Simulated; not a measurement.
**CHPSi (triplet): correlated methods under varied settings at a displaced geometry (v1)**

Aim: run CHPSi (triplet) at one geometry under a spread of methods and options, and see what each costs and gives.

Program: an electronic-structure code, Gaussian basis. Level of theory: the settings change from run to run. These are calculated values, not measurements.

26 further runs of the same task are left out: 9 that didn't finish, 17 set aside as unsound or not needed.

### Step 1. The system

The geometry is a PBE0/def2-TZVP stationary point (not a proven minimum) with its atoms shifted at random (size 0.040 Å).

4 atoms, charge 0, spin multiplicity 3.

Atoms are counted from 1 here; the program's logs count them from 0.

Bond lengths: C1–P2 1.652 Å, C1–Si3 1.791 Å, P2–H4 1.431 Å. Angles: P2–C1–Si3 172.1°, C1–P2–H4 97.1°.

### Step 2. NEVPT2(8,7)/6-31G

File in.yaml:

```yaml
crystal:
  periodic: [false, false, false]
  atoms:
    - {symbol: C, position_ang: [-0.017229, -0.077325, -0.037937]}
    - {symbol: P, position_ang: [-0.018062, 0.058876, 1.608516]}
    - {symbol: Si, position_ang: [0.029902, 0.016245, -1.825922]}
    - {symbol: H, position_ang: [-0.072875, -1.340468, 1.900701]}
basis:
  gaussian: {orbitals: 6-31G}
magnetization: {spin_polarized: false, initial_magnetization: 2}
correlation: {method: sc_nevpt2, electrons: outside_noble_gas, active_space: {window: {electrons: 8, orbitals: 7}, states: [{multiplicity: 3, weights: [0.5, 1, 1, 0.5]}]}}
```

Started as:

```sh
$ dft run in.yaml --threads 1 --pin off --events-out ev --progress --plain --max-ram 2393MiB
```

The log of the run:

```text
Functional definition: HF
  name "HF"
  cite "Fock, Z. Phys. 61, 126 (1930) doi:10.1007/BF01340294"
  parent pbe
  exchange = exact_x
  correlation = 0
777 factors; integrals over basis functions are off by at most 5.2e-8 eV
mean field evaluation 1: about -18172.4678 eV, gradient 1.4e1 eV
mean field evaluation 2: about -18172.4737 eV, gradient 1.4e1 eV
mean field evaluation 4: about -18173.5041 eV, gradient 2.4e0 eV
mean field evaluation 8: about -18173.6414 eV, gradient 2.7e-1 eV
mean field evaluation 16: about -18173.6569 eV, gradient 8.4e-6 eV
mean field evaluation 32: about -18167.6424 eV, gradient 4.9e0 eV
mean field evaluation 64: about -18173.6561 eV, gradient 1.3e-1 eV
mean field -18173.65693938 eV, -667.8695739751 hartree, gradient 8.4e-6 eV, S^2 2.000000; 9 other end points of the search recorded, 0 dependent functions left out
reference -18173.65693938 eV, -667.8695739751 hartree; 19, 17 occupied and 18, 20 virtual orbitals, 777 factors
state -18174.99388220 eV, -667.9187057177 hartree
state -18174.04704917 eV, -667.8839102454 hartree
state -18173.72313330 eV, -667.8720065569 hartree
state -18173.49666346 eV, -667.8636839436 hartree
state -18174.99388220 eV, -667.9187057177 hartree; corrected -18178.48963053 eV, -668.0471720992 hartree
state -18174.04704917 eV, -667.8839102454 hartree; corrected -18177.49219515 eV, -668.0105170250 hartree
state -18173.72313330 eV, -667.8720065569 hartree; corrected -18177.00744982 eV, -667.9927029626 hartree
state -18173.49666346 eV, -667.8636839436 hartree; corrected -18176.84344734 eV, -667.9866759826 hartree
Total energy: -18177.38872797 eV, -668.0067146762 hartree
```

It took 29 s on 1 thread of Intel Xeon at 2.50GHz, shared host.

From the report: 1,225 determinants; active occupations (of the averaged states) 1.99, 1.65, 1.61, 1.50, 0.77, 0.34, 0.14.

### Step 3. MP2 on UHF/cc-pVDZ

File in.yaml:

```yaml
crystal:
  periodic: [false, false, false]
  atoms:
    - {symbol: C, position_ang: [-0.017229, -0.077325, -0.037937]}
    - {symbol: P, position_ang: [-0.018062, 0.058876, 1.608516]}
    - {symbol: Si, position_ang: [0.029902, 0.016245, -1.825922]}
    - {symbol: H, position_ang: [-0.072875, -1.340468, 1.900701]}
basis:
  gaussian: {orbitals: cc-pVDZ, fitting: {mean_field: def2-universal-jkfit}}
magnetization: {spin_polarized: true, initial_magnetization: 2}
correlation: {method: mp2, electrons: valence}
accuracy: high
```

Launched as before.

The log of the run:

```text
Functional definition: HF
  name "HF"
  cite "Fock, Z. Phys. 61, 126 (1930) doi:10.1007/BF01340294"
  parent pbe
  exchange = exact_x
  correlation = 0
349 factors; integrals over basis functions are off by at most 4.0e-1 eV
mean field evaluation 1: about -18174.9142 eV, gradient 1.4e1 eV
mean field evaluation 2: about -18176.0537 eV, gradient 1.0e1 eV
mean field evaluation 4: about -18176.9280 eV, gradient 1.5e0 eV
mean field evaluation 8: about -18177.1277 eV, gradient 1.3e-1 eV
mean field evaluation 16: about -18176.0279 eV, gradient 4.9e0 eV
mean field evaluation 32: about -18177.0712 eV, gradient 1.4e0 eV
mean field -18177.12921072 eV, -667.9971775934 hartree, gradient 1.9e-8 eV, S^2 2.207339; 7 other end points of the search recorded, 0 dependent functions left out
11 core orbitals not correlated: weight in the atoms' cores, before any rotation towards them, 1.000 or more for the frozen orbitals, at most 0.000 for the correlated occupied ones
reference -18177.12921072 eV, -667.9971775934 hartree; 8, 6 occupied and 36, 38 virtual orbitals, 349 factors
second order -7.46390852 eV of doubles, -0.00000000 eV of singles
Total energy: -18184.59311924 eV, -668.2714711721 hartree
```

Wall time 7 s (1 thread of Intel Xeon at 2.50GHz, shared host).

From the report: ⟨S²⟩ of the determinant 2.207 (pure triplet: 2.00).

### Step 4. BCCD on UHF/cc-pVDZ

Edit in.yaml of step 3 so:

```diff
@@ -8,5 +8,4 @@
 basis:
-  gaussian: {orbitals: cc-pVDZ, fitting: {mean_field: def2-universal-jkfit}}
+  gaussian: {orbitals: cc-pVDZ}
 magnetization: {spin_polarized: true, initial_magnetization: 2}
-correlation: {method: mp2, electrons: valence}
-accuracy: high
+correlation: {method: bccd, electrons: valence}
```

Launched as before.

The log of the run, cut to the lines that bear on the results:

```text
Functional definition: HF
  name "HF"
  cite "Fock, Z. Phys. 61, 126 (1930) doi:10.1007/BF01340294"
  parent pbe
[...]
553 factors; integrals over basis functions are off by at most 1.3e-3 eV
[...]
mean field -18177.13066939 eV, -667.9972311984 hartree, gradient 2.7e-6 eV, S^2 2.207303; 11 other end points of the search recorded, 0 dependent functions left out
determinant -18177.13066939 eV, -667.9972311984 hartree, with singles and doubles -18185.96929709 eV, -668.3220447751 hartree
determinant -18176.12439430 eV, -667.9602512709 hartree, with singles and doubles -18184.47779927 eV, -668.2672332413 hartree
determinant -18175.65602614 eV, -667.9430390585 hartree, with singles and doubles -18184.40491993 eV, -668.2645549750 hartree
11 core orbitals not correlated: weight in the atoms' cores, before any rotation towards them, 1.000 or more for the frozen orbitals, at most 0.000 for the correlated occupied ones
reference -18177.13066939 eV, -667.9972311984 hartree; 8, 6 occupied and 36, 38 virtual orbitals, 553 factors
second order -7.46624148 eV of doubles, -0.00000000 eV of singles
cycle   1  -8.79541519 eV  change    4.3e-2 eV  update   2.5e-2
[...]
cycle  14  -8.79382818 eV  change   -5.9e-6 eV  update   1.4e-5
Total energy: -18185.92449757 eV, -668.3203984234 hartree
```

Wall time 33 s (1 thread of Intel Xeon at 2.50GHz, shared host).

From the report: ⟨S²⟩ of the determinant 2.207 (pure triplet: 2.00); correlation -8.7938 eV; largest double amplitude 0.09.

### Step 5. HF/cc-pVDZ

Edit in.yaml of step 4 so:

```diff
@@ -10,2 +10,3 @@
 magnetization: {spin_polarized: true, initial_magnetization: 2}
-correlation: {method: bccd, electrons: valence}
+hamiltonian: {xc: hf}
+output: {forces: true, orbitals: {seedname: orbitals}}
```

Launched as before.

The log of the run, cut to the lines that bear on the results:

```text
Functional definition: HF
  name "HF"
  cite "Fock, Z. Phys. 61, 126 (1930) doi:10.1007/BF01340294"
  parent pbe
[...]
553 factors; integrals over basis functions are off by at most 1.3e-3 eV
[...]
mean field -18177.13066939 eV, -667.9972311984 hartree, gradient 2.8e-5 eV, S^2 2.207303; 0 other end points of the search recorded, 0 dependent functions left out
[...]
reference -18177.13066939 eV, -667.9972311984 hartree; 19, 17 occupied and 36, 38 virtual orbitals, 553 factors
Total energy: -18177.13066939 eV, -667.9972311984 hartree
Atom 0 at    -0.017229    -0.077325    -0.037937 Å, force     0.063395    -0.025329    -2.287532 eV/Å
Atom 1 at    -0.018062     0.058876     1.608516 Å, force    -0.023788     0.010088     1.566011 eV/Å
Atom 2 at     0.029902     0.016245    -1.825922 Å, force    -0.039041    -0.051770     0.690766 eV/Å
Atom 3 at    -0.072875    -1.340468     1.900701 Å, force    -0.000567     0.067011     0.030754 eV/Å
Dipole moment:    -0.000661    -0.119746    -0.017726 e Å
```

Run time: 6.5 s. Hardware: 1 thread of Intel Xeon at 2.50GHz, shared host.

From the report: ⟨S²⟩ of the determinant 2.207 (pure triplet: 2.00).

### Step 6. MRCISD+Q(6,4)/6-31G

Edit in.yaml of step 5 so:

```diff
@@ -8,5 +8,5 @@
 basis:
-  gaussian: {orbitals: cc-pVDZ}
-magnetization: {spin_polarized: true, initial_magnetization: 2}
-hamiltonian: {xc: hf}
-output: {forces: true, orbitals: {seedname: orbitals}}
+  gaussian: {orbitals: 6-31G}
+magnetization: {spin_polarized: false, initial_magnetization: 2}
+correlation: {method: fic_mrcisd_q, electrons: outside_noble_gas, active_space: {window: {electrons: 6, orbitals: 4}}}
+accuracy: high
```

Launched as before.

The log of the run, cut to the lines that bear on the results:

```text
Functional definition: HF
  name "HF"
  cite "Fock, Z. Phys. 61, 126 (1930) doi:10.1007/BF01340294"
  parent pbe
[...]
820 factors; integrals over basis functions are off by at most 4.0e-9 eV
[...]
mean field -18173.65693942 eV, -667.8695739767 hartree, gradient 4.1e-8 eV, S^2 2.000000; 9 other end points of the search recorded, 0 dependent functions left out
reference -18173.65693942 eV, -667.8695739767 hartree; 19, 17 occupied and 18, 20 virtual orbitals, 820 factors
state -18173.68668449 eV, -667.8706670877 hartree
contracted CI cycle   1: correlation 0.00000000 eV, 0.0000000000 hartree, residual 1.55e1 eV
contracted CI cycle   2: correlation -4.57784519 eV, -0.1682327077 hartree, residual 3.49e0 eV
contracted CI cycle   3: correlation -4.89071123 eV, -0.1797303225 hartree, residual 1.14e0 eV
[...]
contracted CI cycle  10: correlation -4.93488176 eV, -0.1813535597 hartree, residual 1.81e-3 eV
contracted CI cycle  11: correlation -4.93488186 eV, -0.1813535635 hartree, residual 7.65e-4 eV
contracted CI cycle  12: correlation -4.93488188 eV, -0.1813535642 hartree, residual 3.21e-4 eV
contracted CI cycle  13: correlation -4.93488189 eV, -0.1813535644 hartree, residual 1.41e-4 eV
contracted CI cycle  14: correlation -4.93488189 eV, -0.1813535644 hartree, residual 6.03e-5 eV
contracted CI cycle  15: correlation -4.93488189 eV, -0.1813535644 hartree, residual 2.49e-5 eV
contracted CI cycle  16: correlation -4.93488189 eV, -0.1813535644 hartree, residual 9.53e-6 eV
contracted CI cycle  17: correlation -4.93488189 eV, -0.1813535644 hartree, residual 3.49e-6 eV
contracted CI cycle  18: correlation -4.93488189 eV, -0.1813535644 hartree, residual 1.23e-6 eV
state -18173.68668449 eV, -667.8706670877 hartree; corrected -18179.29687089 eV, -668.0768376350 hartree
Total energy: -18179.29687089 eV, -668.0768376350 hartree
```

It took 11 s on 1 thread of Intel Xeon at 2.50GHz, shared host.

From the report: 16 determinants; active occupations 2.00, 2.00, 1.00, 1.00.

### Step 7. CCSD on ROHF/STO-3G

Edit in.yaml of step 6 so:

```diff
@@ -8,5 +8,5 @@
 basis:
-  gaussian: {orbitals: 6-31G}
+  gaussian: {orbitals: STO-3G}
 magnetization: {spin_polarized: false, initial_magnetization: 2}
-correlation: {method: fic_mrcisd_q, electrons: outside_noble_gas, active_space: {window: {electrons: 6, orbitals: 4}}}
+correlation: {method: ccsd, electrons: outside_noble_gas}
 accuracy: high
```

Launched as before.

The log of the run, cut to the lines that bear on the results:

```text
Functional definition: HF
  name "HF"
  cite "Fock, Z. Phys. 61, 126 (1930) doi:10.1007/BF01340294"
  parent pbe
[...]
426 factors; integrals over basis functions are off by at most 1.1e-8 eV
[...]
mean field -17967.86633396 eV, -660.3069087158 hartree, gradient 9.2e-8 eV, S^2 2.000000; 7 other end points of the search recorded, 0 dependent functions left out
[...]
determinant -17967.86633396 eV, -660.3069087158 hartree, with singles and doubles -17972.43105445 eV, -660.4746590999 hartree
determinant -17966.63726557 eV, -660.2617412856 hartree, with singles and doubles -17970.91129644 eV, -660.4188090231 hartree
determinant -17966.22366028 eV, -660.2465415716 hartree, with singles and doubles -17970.56376083 eV, -660.4060373250 hartree
11 core orbitals not correlated: weight in the atoms' cores, before any rotation towards them, 1.000 or more for the frozen orbitals, at most 0.000 for the correlated occupied ones
reference -17967.86633396 eV, -660.3069087158 hartree; 8, 6 occupied and 5, 7 virtual orbitals, 426 factors
second order -3.45324620 eV of doubles, -0.05779340 eV of singles
cycle   1  -4.56532845 eV  change   -6.1e-4 eV  update   5.9e-3
[...]
cycle  33  -4.57383827 eV  change  -8.1e-10 eV  update  6.2e-10
Total energy: -17972.44017223 eV, -660.4749941720 hartree
```

It took 4.9 s on 1 thread of Intel Xeon at 2.50GHz, shared host.

From the report: correlation -4.5738 eV; T1 0.047; largest double amplitude 0.20.

### Step 8. HF/6-31G*

Edit in.yaml of step 7 so:

```diff
@@ -8,5 +8,5 @@
 basis:
-  gaussian: {orbitals: STO-3G}
-magnetization: {spin_polarized: false, initial_magnetization: 2}
-correlation: {method: ccsd, electrons: outside_noble_gas}
-accuracy: high
+  gaussian: {orbitals: "6-31G*", fitting: {mean_field: def2-universal-jkfit}}
+magnetization: {spin_polarized: true, initial_magnetization: 2}
+hamiltonian: {xc: hf}
+output: {orbitals: {seedname: orbitals}}
```

Launched as before.

The log of the run:

```text
Functional definition: HF
  name "HF"
  cite "Fock, Z. Phys. 61, 126 (1930) doi:10.1007/BF01340294"
  parent pbe
  exchange = exact_x
  correlation = 0
349 factors; integrals over basis functions are off by at most 1.0e-1 eV
mean field evaluation 1: about -18174.0038 eV, gradient 1.4e1 eV
mean field evaluation 2: about -18175.1115 eV, gradient 9.3e0 eV
mean field evaluation 4: about -18175.8790 eV, gradient 1.5e0 eV
mean field evaluation 8: about -18176.0849 eV, gradient 1.3e-1 eV
mean field evaluation 16: about -18175.9908 eV, gradient 7.4e-1 eV
mean field evaluation 32: about -18175.7878 eV, gradient 1.7e0 eV
mean field evaluation 64: about -18175.4508 eV, gradient 2.2e0 eV
mean field evaluation 96: about -18174.1145 eV, gradient 2.5e0 eV
mean field -18176.08620420 eV, -667.9588478107 hartree, gradient 1.5e-5 eV, S^2 2.205621; 0 other end points of the search recorded, 0 dependent functions left out
reference -18176.08620420 eV, -667.9588478107 hartree; 19, 17 occupied and 36, 38 virtual orbitals, 349 factors
Total energy: -18176.08620420 eV, -667.9588478107 hartree
```

Wall time 4.5 s (1 thread of Intel Xeon at 2.50GHz, shared host).

From the report: ⟨S²⟩ of the determinant 2.206 (pure triplet: 2.00).

### Step 9. BCCD(T) on UHF/cc-pVDZ

Edit in.yaml of step 8 so:

```diff
@@ -8,5 +8,4 @@
 basis:
-  gaussian: {orbitals: "6-31G*", fitting: {mean_field: def2-universal-jkfit}}
+  gaussian: {orbitals: cc-pVDZ}
 magnetization: {spin_polarized: true, initial_magnetization: 2}
-hamiltonian: {xc: hf}
-output: {orbitals: {seedname: orbitals}}
+correlation: {method: bccd_t, electrons: valence, diis_vectors: 12}
```

Launched as before.

The log of the run, cut to the lines that bear on the results:

```text
Functional definition: HF
  name "HF"
  cite "Fock, Z. Phys. 61, 126 (1930) doi:10.1007/BF01340294"
  parent pbe
[...]
553 factors; integrals over basis functions are off by at most 1.3e-3 eV
[...]
mean field -18177.13066939 eV, -667.9972311984 hartree, gradient 2.7e-6 eV, S^2 2.207303; 11 other end points of the search recorded, 0 dependent functions left out
determinant -18177.13066939 eV, -667.9972311984 hartree, with singles and doubles -18185.96929709 eV, -668.3220447751 hartree
determinant -18176.12439430 eV, -667.9602512709 hartree, with singles and doubles -18184.47779927 eV, -668.2672332413 hartree
determinant -18175.65602614 eV, -667.9430390585 hartree, with singles and doubles -18184.40491993 eV, -668.2645549750 hartree
11 core orbitals not correlated: weight in the atoms' cores, before any rotation towards them, 1.000 or more for the frozen orbitals, at most 0.000 for the correlated occupied ones
reference -18177.13066939 eV, -667.9972311984 hartree; 8, 6 occupied and 36, 38 virtual orbitals, 553 factors
second order -7.46624148 eV of doubles, -0.00000000 eV of singles
cycle   1  -8.79541519 eV  change    4.3e-2 eV  update   2.5e-2
[...]
cycle  14  -8.79383526 eV  change   -8.1e-6 eV  update   1.2e-5
perturbative correction -0.50065365 eV, -0.0183986824 hartree
Total energy: -18186.42515830 eV, -668.3387973659 hartree
```

It took 35 s on 1 thread of Intel Xeon at 2.50GHz, shared host.

From the report: ⟨S²⟩ of the determinant 2.207 (pure triplet: 2.00); correlation -9.2945 eV; largest double amplitude 0.09.

### Step 10. BCCD/cc-pVDZ

Edit in.yaml of step 9 so:

```diff
@@ -9,3 +9,4 @@
   gaussian: {orbitals: cc-pVDZ}
-magnetization: {spin_polarized: true, initial_magnetization: 2}
-correlation: {method: bccd_t, electrons: valence, diis_vectors: 12}
+magnetization: {spin_polarized: false, initial_magnetization: 2}
+hamiltonian: {xc: {name: r2SCAN}}
+correlation: {method: bccd, electrons: outside_noble_gas}
```

The command is unchanged.

The log of the run, cut to the lines that bear on the results:

```text
Functional definition: r2SCAN
  name "r2SCAN"
  cite "Furness, Kaplan, Ning, Perdew & Sun, J. Phys. Chem. Lett. 11, 8208 (2020) doi:10.1021/acs.jpclett.0c02405"
  cite "Furness, Kaplan, Ning, Perdew & Sun, J. Phys. Chem. Lett. 11, 9248 (2020) doi:10.1021/acs.jpclett.0c03077"
  parent r2scan
[...]
553 factors; integrals over basis functions are off by at most 1.3e-3 eV
[...]
mean field -18213.40685638 eV, -669.3303564812 hartree, gradient 9.2e-6 eV, S^2 2.000000; 2 other end points of the search recorded, 0 dependent functions left out
[...]
11 core orbitals not correlated: weight in the atoms' cores, before any rotation towards them, 1.000 or more for the frozen orbitals, at most 0.000 for the correlated occupied ones
reference -18176.10699155 eV, -667.9596117315 hartree; 8, 6 occupied and 36, 38 virtual orbitals, 553 factors
second order -8.90087205 eV of doubles, -0.43470583 eV of singles
cycle   1  -9.22866845 eV  change    1.1e-1 eV  update   1.3e-1
[...]
cycle  16  -9.73827718 eV  change    3.8e-6 eV  update   1.2e-5
Total energy: -18185.84526873 eV, -668.3174868171 hartree
```

Run time: 24 s. Hardware: 1 thread of Intel Xeon at 2.50GHz, shared host.

From the report: correlation -9.7383 eV; largest double amplitude 0.09.

### Step 11. All runs side by side

Where basis and cores are those of an earlier RCCSDT(Q)/cc-pVDZ run (-18186.5199 eV), and the state is the same kind, the miss against it is given.

| level | correlated | functions | energy (eV) | from RCCSDT(Q) (meV) | time |
| --- | --- | --- | --- | --- | --- |
| NEVPT2(8,7)/6-31G (mean of several states) | outside noble gas | 37 | -18177.3887 |  | 29 s |
| MP2 on UHF/cc-pVDZ | valence | 55 | -18184.5931 | 1926.8 | 7 s |
| BCCD on UHF/cc-pVDZ | valence | 55 | -18185.9245 | 595.4 | 33 s |
| HF/cc-pVDZ |  | 55 | -18177.1307 | 9389.2 | 6.5 s |
| MRCISD+Q(6,4)/6-31G | outside noble gas | 37 | -18179.2969 |  | 11 s |
| CCSD on ROHF/STO-3G | outside noble gas | 24 | -17972.4402 |  | 4.9 s |
| HF/6-31G* |  | 55 | -18176.0862 |  | 4.5 s |
| BCCD(T) on UHF/cc-pVDZ | valence | 55 | -18186.4252 | 94.7 | 35 s |
| BCCD/cc-pVDZ (on r2SCAN orbitals) | outside noble gas | 55 | -18185.8453 | 674.6 | 24 s |

### Step 12. Results

```
quantity                         value
    runs                             9
quickest              HF/6-31G*, 4.5 s
 slowest  BCCD(T) on UHF/cc-pVDZ, 35 s
```

What this shows: Total energies in different bases, with other cores or another treatment of relativity can't be set against each other. BCCD(T) on UHF/cc-pVDZ took 8 times as long as HF/6-31G*; the jobs differ in more than the method. Among the correlated runs with a miss given, it spans +95 to +1927 meV. Hartree-Fock, CASSCF and CASCI lack dynamic correlation by design. Cores frozen from Kohn-Sham orbitals shift the total energy.
